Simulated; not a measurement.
# Al₂H (quartet): PBE, revPBE, r2SCAN, PBE0, B3LYP over vertical spin and charge gaps and displaced geometries, cc-pVTZ

Aim: run Al₂H (quartet) with these functionals over vertical spin and charge gaps and displaced geometries, and hold them against the top wave-function level at the same points.

Computed with an electronic-structure code, Gaussian basis. Level: cc-pVTZ, all electrons in the functionals.

The runs, in order: PBE, revPBE, r2SCAN, PBE0, B3LYP, at charge 0, quartet; charge 0, doublet; charge 0, sextet; charge 1, triplet; charge 1, quintet; displaced geometry v1; displaced geometry v2 (not every functional at every point).

27 further runs of the same task are left out: 6 for a known fault of the program, 7 that didn't finish, 14 set aside as unsound or not needed.

## Step 1: The system

The geometry is a PBE0/def2-TZVP stationary point (not a proven minimum).

3 atoms, charge 0, spin multiplicity 4.

Atoms are counted from 1 here; the program's logs count them from 0.

Bond lengths: Al1–Al2 2.360 Å, Al1–H3 1.583 Å. Angles: Al2–Al1–H3 180.0°.

No dispersion term is added. B3LYP takes the VWN-RPA correlation.

The geometry shown and the zero of energy belong to the point charge 0, quartet. The yardstick, UCCSDT(Q), and other wave-function levels (R restricted, U unrestricted, valence and pair active spaces) come from earlier runs.

## Step 2: PBE, charge 0, quartet

Contents of in.yaml:

```yaml
crystal:
  periodic: [false, false, false]
  atoms:
    - {symbol: Al, position_ang: [0.000000, 0.000000, 0.259056]}
    - {symbol: Al, position_ang: [0.000000, 0.000000, -2.101360]}
    - {symbol: H, position_ang: [0.000000, 0.000000, 1.842303]}
basis:
  gaussian: {orbitals: cc-pVTZ}
magnetization: {spin_polarized: true, initial_magnetization: 3}
hamiltonian: {xc: {name: PBE}}
output: {orbitals: {seedname: orbitals}}
```

Launch:

```
$ dft run in.yaml --threads 1 --pin off --events-out ev --progress --plain --max-ram 2393MiB
```

The program printed, shortened:

```text
Functional definition: PBE
  name "PBE"
  cite "Perdew, Burke & Ernzerhof, Phys. Rev. Lett. 77, 3865 (1996) doi:10.1103/PhysRevLett.77.3865"
  parent pbe
[...]
606 factors; their error is unknown
[...]
mean field -13200.14841390 eV, -485.0965068288 hartree, gradient 6.9e-5 eV, S^2 3.752513; 0 other end points of the search recorded, 0 dependent functions left out
reference -13200.14845197 eV, -485.0965082280 hartree; 15, 12 occupied and 67, 70 virtual orbitals, 606 factors
Total energy: -13200.14845197 eV, -485.0965082280 hartree
```

It took 1.8 s on 1 thread of Arm Neoverse V1, shared host.

From the report: ⟨S²⟩ of the determinant 3.753 (pure quartet: 3.75).

## Step 3: PBE, charge 0, doublet

Changes to in.yaml since step 2:

```diff
@@ -8,3 +8,3 @@
   gaussian: {orbitals: cc-pVTZ}
-magnetization: {spin_polarized: true, initial_magnetization: 3}
+magnetization: {spin_polarized: true, initial_magnetization: 1}
 hamiltonian: {xc: {name: PBE}}
```

The command is unchanged.

The program printed, shortened:

```text
Functional definition: PBE
  name "PBE"
  cite "Perdew, Burke & Ernzerhof, Phys. Rev. Lett. 77, 3865 (1996) doi:10.1103/PhysRevLett.77.3865"
  parent pbe
[...]
606 factors; their error is unknown
[...]
mean field -13200.29594008 eV, -485.1019283161 hartree, gradient 1.8e-5 eV, S^2 1.137938; 15 other end points of the search recorded, 0 dependent functions left out
reference -13200.29597490 eV, -485.1019295956 hartree; 14, 13 occupied and 68, 69 virtual orbitals, 606 factors
Total energy: -13200.29597490 eV, -485.1019295956 hartree
```

It took 15 s on 1 thread of Arm Neoverse V1, shared host.

From the report: ⟨S²⟩ of the determinant 1.138 (pure doublet: 0.75).

From charge 0, quartet: -0.148 eV.

## Step 4: PBE, charge 0, sextet

Changes to in.yaml since step 3:

```diff
@@ -8,3 +8,3 @@
   gaussian: {orbitals: cc-pVTZ}
-magnetization: {spin_polarized: true, initial_magnetization: 1}
+magnetization: {spin_polarized: true, initial_magnetization: 5}
 hamiltonian: {xc: {name: PBE}}
```

The command is unchanged.

The program printed, shortened:

```text
Functional definition: PBE
  name "PBE"
  cite "Perdew, Burke & Ernzerhof, Phys. Rev. Lett. 77, 3865 (1996) doi:10.1103/PhysRevLett.77.3865"
  parent pbe
[...]
606 factors; their error is unknown
[...]
mean field -13194.49590988 eV, -484.8887811377 hartree, gradient 7.1e-6 eV, S^2 8.751195; 8 other end points of the search recorded, 0 dependent functions left out
reference -13194.49594788 eV, -484.8887825341 hartree; 16, 11 occupied and 66, 71 virtual orbitals, 606 factors
Total energy: -13194.49594788 eV, -484.8887825341 hartree
```

Wall time 9.5 s (1 thread of Arm Neoverse V1, shared host).

From the report: ⟨S²⟩ of the determinant 8.751 (pure sextet: 8.75).

From charge 0, quartet: +5.653 eV.

## Step 5: PBE, charge 1, triplet

Changes to in.yaml since step 4:

```diff
@@ -8,3 +8,4 @@
   gaussian: {orbitals: cc-pVTZ}
-magnetization: {spin_polarized: true, initial_magnetization: 5}
+total_charge: 1
+magnetization: {spin_polarized: true, initial_magnetization: 2}
 hamiltonian: {xc: {name: PBE}}
```

Launched as before.

The program printed, shortened:

```text
Functional definition: PBE
  name "PBE"
  cite "Perdew, Burke & Ernzerhof, Phys. Rev. Lett. 77, 3865 (1996) doi:10.1103/PhysRevLett.77.3865"
  parent pbe
[...]
606 factors; their error is unknown
[...]
mean field -13193.13460558 eV, -484.8387541271 hartree, gradient 2.0e-5 eV, S^2 2.003916; 4 other end points of the search recorded, 0 dependent functions left out
reference -13193.13464746 eV, -484.8387556661 hartree; 14, 12 occupied and 68, 70 virtual orbitals, 606 factors
Total energy: -13193.13464746 eV, -484.8387556661 hartree
```

It took 4.8 s on 1 thread of Arm Neoverse V1, shared host.

From the report: ⟨S²⟩ of the determinant 2.004 (pure triplet: 2.00).

From charge 0, quartet: +7.014 eV.

## Step 6: PBE, charge 1, quintet

Changes to in.yaml since step 5:

```diff
@@ -9,3 +9,3 @@
 total_charge: 1
-magnetization: {spin_polarized: true, initial_magnetization: 2}
+magnetization: {spin_polarized: true, initial_magnetization: 4}
 hamiltonian: {xc: {name: PBE}}
```

Same command.

The program printed, shortened:

```text
Functional definition: PBE
  name "PBE"
  cite "Perdew, Burke & Ernzerhof, Phys. Rev. Lett. 77, 3865 (1996) doi:10.1103/PhysRevLett.77.3865"
  parent pbe
[...]
606 factors; their error is unknown
[...]
mean field -13189.49635744 eV, -484.7050509743 hartree, gradient 7.4e-6 eV, S^2 6.002559; 0 other end points of the search recorded, 0 dependent functions left out
reference -13189.49639940 eV, -484.7050525163 hartree; 15, 11 occupied and 67, 71 virtual orbitals, 606 factors
Total energy: -13189.49639940 eV, -484.7050525163 hartree
```

Run time: 2 s. Hardware: 1 thread of Arm Neoverse V1, shared host.

From the report: ⟨S²⟩ of the determinant 6.003 (pure quintet: 6.00).

From charge 0, quartet: +10.652 eV.

## Step 7: PBE, displaced geometry v1

Contents of in.yaml:

```yaml
crystal:
  periodic: [false, false, false]
  atoms:
    - {symbol: Al, position_ang: [-0.015433, -0.009008, 0.280696]}
    - {symbol: Al, position_ang: [-0.016266, -0.025151, -2.090873]}
    - {symbol: H, position_ang: [0.031698, 0.034159, 1.810177]}
basis:
  gaussian: {orbitals: cc-pVTZ}
magnetization: {spin_polarized: true, initial_magnetization: 3}
hamiltonian: {xc: {name: PBE}}
output: {orbitals: {seedname: orbitals}}
```

Same command.

The program printed, shortened:

```text
Functional definition: PBE
  name "PBE"
  cite "Perdew, Burke & Ernzerhof, Phys. Rev. Lett. 77, 3865 (1996) doi:10.1103/PhysRevLett.77.3865"
  parent pbe
[...]
606 factors; their error is unknown
[...]
mean field -13200.12183934 eV, -485.0955302319 hartree, gradient 4.2e-5 eV, S^2 3.752535; 0 other end points of the search recorded, 0 dependent functions left out
reference -13200.12187735 eV, -485.0955316286 hartree; 15, 12 occupied and 67, 70 virtual orbitals, 606 factors
Total energy: -13200.12187735 eV, -485.0955316286 hartree
```

It took 2.1 s on 1 thread of Arm Neoverse V1, shared host.

From the report: ⟨S²⟩ of the determinant 3.753 (pure quartet: 3.75).

From charge 0, quartet: +0.027 eV.

## Step 8: PBE, displaced geometry v2

Contents of in.yaml:

```yaml
crystal:
  periodic: [false, false, false]
  atoms:
    - {symbol: Al, position_ang: [0.084376, 0.005225, 0.254054]}
    - {symbol: Al, position_ang: [-0.080498, 0.013599, -2.094768]}
    - {symbol: H, position_ang: [-0.003878, -0.018825, 1.840714]}
basis:
  gaussian: {orbitals: cc-pVTZ}
magnetization: {spin_polarized: true, initial_magnetization: 3}
hamiltonian: {xc: {name: PBE}}
output: {orbitals: {seedname: orbitals}}
```

The command is unchanged.

The program printed, shortened:

```text
Functional definition: PBE
  name "PBE"
  cite "Perdew, Burke & Ernzerhof, Phys. Rev. Lett. 77, 3865 (1996) doi:10.1103/PhysRevLett.77.3865"
  parent pbe
[...]
606 factors; their error is unknown
[...]
mean field -13200.14248881 eV, -485.0962890857 hartree, gradient 1.7e-5 eV, S^2 3.752525; 0 other end points of the search recorded, 0 dependent functions left out
reference -13200.14252646 eV, -485.0962904694 hartree; 15, 12 occupied and 67, 70 virtual orbitals, 606 factors
Total energy: -13200.14252646 eV, -485.0962904694 hartree
```

Wall time 1.7 s (1 thread of Arm Neoverse V1, shared host).

From the report: ⟨S²⟩ of the determinant 3.753 (pure quartet: 3.75).

From charge 0, quartet: +0.006 eV.

## Step 9: revPBE, charge 0, quartet

Contents of in.yaml:

```yaml
crystal:
  periodic: [false, false, false]
  atoms:
    - {symbol: Al, position_ang: [0.000000, 0.000000, 0.259056]}
    - {symbol: Al, position_ang: [0.000000, 0.000000, -2.101360]}
    - {symbol: H, position_ang: [0.000000, 0.000000, 1.842303]}
basis:
  gaussian: {orbitals: cc-pVTZ}
magnetization: {spin_polarized: true, initial_magnetization: 3}
hamiltonian: {xc: {name: revPBE}}
```

Launched as before.

The program printed, shortened:

```text
Functional definition: revPBE
  name "revPBE"
  cite "Zhang & Yang, Phys. Rev. Lett. 80, 890 (1998) doi:10.1103/PhysRevLett.80.890"
  cite "Perdew, Burke & Ernzerhof, Phys. Rev. Lett. 77, 3865 (1996) doi:10.1103/PhysRevLett.77.3865"
[...]
606 factors; their error is unknown
[...]
mean field -13204.88766348 eV, -485.2706710385 hartree, gradient 1.7e-5 eV, S^2 3.753373; 0 other end points of the search recorded, 0 dependent functions left out
reference -13204.88771085 eV, -485.2706727796 hartree; 15, 12 occupied and 67, 70 virtual orbitals, 606 factors
Total energy: -13204.88771085 eV, -485.2706727796 hartree
```

It took 1.9 s on 1 thread of Arm Neoverse V1, shared host.

From the report: ⟨S²⟩ of the determinant 3.753 (pure quartet: 3.75).

## Step 10: revPBE, charge 0, sextet

Changes to in.yaml since step 9:

```diff
@@ -8,3 +8,3 @@
   gaussian: {orbitals: cc-pVTZ}
-magnetization: {spin_polarized: true, initial_magnetization: 3}
+magnetization: {spin_polarized: true, initial_magnetization: 5}
 hamiltonian: {xc: {name: revPBE}}
```

Same command.

The program printed, shortened:

```text
Functional definition: revPBE
  name "revPBE"
  cite "Zhang & Yang, Phys. Rev. Lett. 80, 890 (1998) doi:10.1103/PhysRevLett.80.890"
  cite "Perdew, Burke & Ernzerhof, Phys. Rev. Lett. 77, 3865 (1996) doi:10.1103/PhysRevLett.77.3865"
[...]
606 factors; their error is unknown
[...]
mean field -13199.29105162 eV, -485.0649993464 hartree, gradient 1.2e-5 eV, S^2 8.751104; 8 other end points of the search recorded, 0 dependent functions left out
reference -13199.29109892 eV, -485.0650010846 hartree; 16, 11 occupied and 66, 71 virtual orbitals, 606 factors
Total energy: -13199.29109892 eV, -485.0650010846 hartree
```

Run time: 9 s. Hardware: 1 thread of Arm Neoverse V1, shared host.

From the report: ⟨S²⟩ of the determinant 8.751 (pure sextet: 8.75).

From charge 0, quartet: +5.597 eV.

## Step 11: revPBE, displaced geometry v2

Contents of in.yaml:

```yaml
crystal:
  periodic: [false, false, false]
  atoms:
    - {symbol: Al, position_ang: [0.084376, 0.005225, 0.254054]}
    - {symbol: Al, position_ang: [-0.080498, 0.013599, -2.094768]}
    - {symbol: H, position_ang: [-0.003878, -0.018825, 1.840714]}
basis:
  gaussian: {orbitals: cc-pVTZ}
magnetization: {spin_polarized: true, initial_magnetization: 3}
hamiltonian: {xc: {name: revPBE}}
```

The command is unchanged.

The program printed, shortened:

```text
Functional definition: revPBE
  name "revPBE"
  cite "Zhang & Yang, Phys. Rev. Lett. 80, 890 (1998) doi:10.1103/PhysRevLett.80.890"
  cite "Perdew, Burke & Ernzerhof, Phys. Rev. Lett. 77, 3865 (1996) doi:10.1103/PhysRevLett.77.3865"
[...]
606 factors; their error is unknown
[...]
mean field -13204.88140221 eV, -485.2704409412 hartree, gradient 5.0e-5 eV, S^2 3.753387; 0 other end points of the search recorded, 0 dependent functions left out
reference -13204.88144908 eV, -485.2704426635 hartree; 15, 12 occupied and 67, 70 virtual orbitals, 606 factors
Total energy: -13204.88144908 eV, -485.2704426635 hartree
```

Run time: 1.6 s. Hardware: 1 thread of Arm Neoverse V1, shared host.

From the report: ⟨S²⟩ of the determinant 3.753 (pure quartet: 3.75).

From charge 0, quartet: +0.006 eV.

## Step 12: r2SCAN, charge 0, quartet

Contents of in.yaml:

```yaml
crystal:
  periodic: [false, false, false]
  atoms:
    - {symbol: Al, position_ang: [0.000000, 0.000000, 0.259056]}
    - {symbol: Al, position_ang: [0.000000, 0.000000, -2.101360]}
    - {symbol: H, position_ang: [0.000000, 0.000000, 1.842303]}
basis:
  gaussian: {orbitals: cc-pVTZ}
magnetization: {spin_polarized: true, initial_magnetization: 3}
hamiltonian: {xc: {name: r2SCAN}}
output: {forces: true}
```

The command is unchanged.

The program printed:

```text
Functional definition: r2SCAN
  name "r2SCAN"
  cite "Furness, Kaplan, Ning, Perdew & Sun, J. Phys. Chem. Lett. 11, 8208 (2020) doi:10.1021/acs.jpclett.0c02405"
  cite "Furness, Kaplan, Ning, Perdew & Sun, J. Phys. Chem. Lett. 11, 9248 (2020) doi:10.1021/acs.jpclett.0c03077"
  parent r2scan
  parameter k0 = 0.174
  parameter k1 = 0.065
  parameter a1 = 4.9479
  exchange = r2scan_x(k0 = k0, k1 = k1, a1 = a1)
  correlation = r2scan_c
606 factors; their error is unknown
mean field evaluation 1: about -13205.2753 eV, gradient 8.8e0 eV
mean field evaluation 2: about -13203.4256 eV, gradient 1.4e1 eV
mean field evaluation 4: about -13206.1734 eV, gradient 6.4e-1 eV
mean field evaluation 8: about -13206.1657 eV, gradient 9.2e-2 eV
mean field evaluation 16: about -13206.1658 eV, gradient 4.4e-5 eV
mean field -13206.16581767 eV, -485.3176423385 hartree, gradient 4.4e-5 eV, S^2 3.757481; 0 other end points of the search recorded, 0 dependent functions left out
the calculation of the forces begins
reference -13206.16583367 eV, -485.3176429266 hartree; 15, 12 occupied and 67, 70 virtual orbitals, 606 factors
Total energy: -13206.16583367 eV, -485.3176429266 hartree
Atom 0 at     0.000000     0.000000     0.259056 Å, force     0.000000    -0.000000     0.067405 eV/Å
Atom 1 at     0.000000     0.000000    -2.101360 Å, force     0.000000     0.000000    -0.094915 eV/Å
Atom 2 at     0.000000     0.000000     1.842303 Å, force    -0.000000     0.000000     0.027510 eV/Å
Dipole moment:    -0.000000    -0.000000    -0.125450 e Å
```

Run time: 6 s. Hardware: 1 thread of Arm Neoverse V1, shared host.

From the report: ⟨S²⟩ of the determinant 3.757 (pure quartet: 3.75).

## Step 13: r2SCAN, charge 0, doublet

Changes to in.yaml since step 12:

```diff
@@ -8,4 +8,3 @@
   gaussian: {orbitals: cc-pVTZ}
-magnetization: {spin_polarized: true, initial_magnetization: 3}
+magnetization: {spin_polarized: true, initial_magnetization: 1}
 hamiltonian: {xc: {name: r2SCAN}}
-output: {forces: true}
```

The command is unchanged.

The program printed, shortened:

```text
Functional definition: r2SCAN
  name "r2SCAN"
  cite "Furness, Kaplan, Ning, Perdew & Sun, J. Phys. Chem. Lett. 11, 8208 (2020) doi:10.1021/acs.jpclett.0c02405"
  cite "Furness, Kaplan, Ning, Perdew & Sun, J. Phys. Chem. Lett. 11, 9248 (2020) doi:10.1021/acs.jpclett.0c03077"
  parent r2scan
[...]
606 factors; their error is unknown
[...]
mean field -13206.21743242 eV, -485.3195391457 hartree, gradient 2.1e-5 eV, S^2 1.425160; 17 other end points of the search recorded, 0 dependent functions left out
reference -13206.21744845 eV, -485.3195397348 hartree; 14, 13 occupied and 68, 69 virtual orbitals, 606 factors
Total energy: -13206.21744845 eV, -485.3195397348 hartree
```

Wall time 44 s (1 thread of Arm Neoverse V1, shared host).

From the report: ⟨S²⟩ of the determinant 1.425 (pure doublet: 0.75). The determinant is far from a pure spin state, so its energy mixes those of several spin states (harmless only where they are near-degenerate, as at dissociation).

From charge 0, quartet: -0.052 eV.

## Step 14: r2SCAN, charge 0, sextet

Changes to in.yaml since step 13:

```diff
@@ -8,3 +8,4 @@
   gaussian: {orbitals: cc-pVTZ}
-magnetization: {spin_polarized: true, initial_magnetization: 1}
+magnetization: {spin_polarized: true, initial_magnetization: 5}
 hamiltonian: {xc: {name: r2SCAN}}
+output: {forces: true}
```

Launched as before.

The program printed:

```text
Functional definition: r2SCAN
  name "r2SCAN"
  cite "Furness, Kaplan, Ning, Perdew & Sun, J. Phys. Chem. Lett. 11, 8208 (2020) doi:10.1021/acs.jpclett.0c02405"
  cite "Furness, Kaplan, Ning, Perdew & Sun, J. Phys. Chem. Lett. 11, 9248 (2020) doi:10.1021/acs.jpclett.0c03077"
  parent r2scan
  parameter k0 = 0.174
  parameter k1 = 0.065
  parameter a1 = 4.9479
  exchange = r2scan_x(k0 = k0, k1 = k1, a1 = a1)
  correlation = r2scan_c
606 factors; their error is unknown
mean field evaluation 1: about -13200.2844 eV, gradient 5.5e0 eV
mean field evaluation 2: about -13199.3178 eV, gradient 9.7e0 eV
mean field evaluation 4: about -13200.7020 eV, gradient 9.6e-1 eV
mean field evaluation 8: about -13200.7251 eV, gradient 1.5e-1 eV
mean field evaluation 16: about -13200.7137 eV, gradient 4.3e-5 eV
mean field evaluation 32: about -13200.7134 eV, gradient 1.0e-1 eV
mean field evaluation 64: about -13200.6379 eV, gradient 2.0e0 eV
mean field -13200.71370786 eV, -485.1172809986 hartree, gradient 1.6e-5 eV, S^2 8.752392; 8 other end points of the search recorded, 0 dependent functions left out
the calculation of the forces begins
reference -13200.71372330 eV, -485.1172815663 hartree; 16, 11 occupied and 66, 71 virtual orbitals, 606 factors
Total energy: -13200.71372330 eV, -485.1172815663 hartree
Atom 0 at     0.000000     0.000000     0.259056 Å, force    -0.000000    -0.000000     1.853169 eV/Å
Atom 1 at     0.000000     0.000000    -2.101360 Å, force     0.000000    -0.000000    -2.167405 eV/Å
Atom 2 at     0.000000     0.000000     1.842303 Å, force     0.000000     0.000000     0.314236 eV/Å
Dipole moment:    -0.000000    -0.000000    -0.012237 e Å
```

It took 19 s on 1 thread of Arm Neoverse V1, shared host.

From the report: ⟨S²⟩ of the determinant 8.752 (pure sextet: 8.75).

From charge 0, quartet: +5.452 eV.

## Step 15: r2SCAN, charge 1, triplet

Changes to in.yaml since step 14:

```diff
@@ -8,3 +8,4 @@
   gaussian: {orbitals: cc-pVTZ}
-magnetization: {spin_polarized: true, initial_magnetization: 5}
+total_charge: 1
+magnetization: {spin_polarized: true, initial_magnetization: 2}
 hamiltonian: {xc: {name: r2SCAN}}
```

The command is unchanged.

The program printed:

```text
Functional definition: r2SCAN
  name "r2SCAN"
  cite "Furness, Kaplan, Ning, Perdew & Sun, J. Phys. Chem. Lett. 11, 8208 (2020) doi:10.1021/acs.jpclett.0c02405"
  cite "Furness, Kaplan, Ning, Perdew & Sun, J. Phys. Chem. Lett. 11, 9248 (2020) doi:10.1021/acs.jpclett.0c03077"
  parent r2scan
  parameter k0 = 0.174
  parameter k1 = 0.065
  parameter a1 = 4.9479
  exchange = r2scan_x(k0 = k0, k1 = k1, a1 = a1)
  correlation = r2scan_c
606 factors; their error is unknown
mean field evaluation 1: about -13197.5508 eV, gradient 1.1e1 eV
mean field evaluation 2: about -13195.9733 eV, gradient 1.5e1 eV
mean field evaluation 4: about -13199.0799 eV, gradient 8.0e-1 eV
mean field evaluation 8: about -13199.0726 eV, gradient 7.7e-2 eV
mean field evaluation 16: about -13199.0726 eV, gradient 4.3e-5 eV
mean field -13199.07261062 eV, -485.0569717877 hartree, gradient 4.3e-5 eV, S^2 2.010608; 1 other end points of the search recorded, 0 dependent functions left out
the calculation of the forces begins
reference -13199.07262802 eV, -485.0569724270 hartree; 14, 12 occupied and 68, 70 virtual orbitals, 606 factors
Total energy: -13199.07262802 eV, -485.0569724270 hartree
Atom 0 at     0.000000     0.000000     0.259056 Å, force     0.000000    -0.000000     1.723235 eV/Å
Atom 1 at     0.000000     0.000000    -2.101360 Å, force    -0.000000     0.000000    -1.542795 eV/Å
Atom 2 at     0.000000     0.000000     1.842303 Å, force    -0.000000     0.000000    -0.180440 eV/Å
Dipole moment:    -0.000000    -0.000000    -0.201394 e Å
```

Wall time 9 s (1 thread of Arm Neoverse V1, shared host).

From the report: ⟨S²⟩ of the determinant 2.011 (pure triplet: 2.00).

From charge 0, quartet: +7.093 eV.

## Step 16: r2SCAN, charge 1, quintet

Changes to in.yaml since step 15:

```diff
@@ -9,3 +9,3 @@
 total_charge: 1
-magnetization: {spin_polarized: true, initial_magnetization: 2}
+magnetization: {spin_polarized: true, initial_magnetization: 4}
 hamiltonian: {xc: {name: r2SCAN}}
```

Same command.

The program printed:

```text
Functional definition: r2SCAN
  name "r2SCAN"
  cite "Furness, Kaplan, Ning, Perdew & Sun, J. Phys. Chem. Lett. 11, 8208 (2020) doi:10.1021/acs.jpclett.0c02405"
  cite "Furness, Kaplan, Ning, Perdew & Sun, J. Phys. Chem. Lett. 11, 9248 (2020) doi:10.1021/acs.jpclett.0c03077"
  parent r2scan
  parameter k0 = 0.174
  parameter k1 = 0.065
  parameter a1 = 4.9479
  exchange = r2scan_x(k0 = k0, k1 = k1, a1 = a1)
  correlation = r2scan_c
606 factors; their error is unknown
mean field evaluation 1: about -13194.6656 eV, gradient 8.5e0 eV
mean field evaluation 2: about -13192.8407 eV, gradient 1.4e1 eV
mean field evaluation 4: about -13195.6784 eV, gradient 1.1e0 eV
mean field evaluation 8: about -13195.7135 eV, gradient 1.3e-1 eV
mean field evaluation 16: about -13195.7022 eV, gradient 7.4e-5 eV
mean field -13195.70223365 eV, -484.9331127185 hartree, gradient 7.4e-5 eV, S^2 6.005862; 0 other end points of the search recorded, 0 dependent functions left out
the calculation of the forces begins
reference -13195.70225100 eV, -484.9331133558 hartree; 15, 11 occupied and 67, 71 virtual orbitals, 606 factors
Total energy: -13195.70225100 eV, -484.9331133558 hartree
Atom 0 at     0.000000     0.000000     0.259056 Å, force    -0.000000    -0.000000     0.595130 eV/Å
Atom 1 at     0.000000     0.000000    -2.101360 Å, force     0.000000     0.000000    -1.046544 eV/Å
Atom 2 at     0.000000     0.000000     1.842303 Å, force     0.000000     0.000000     0.451413 eV/Å
Dipole moment:    -0.000000     0.000000     0.027679 e Å
```

It took 6 s on 1 thread of Arm Neoverse V1, shared host.

From the report: ⟨S²⟩ of the determinant 6.006 (pure quintet: 6.00).

From charge 0, quartet: +10.464 eV.

(Continued in part 2 of 3.)
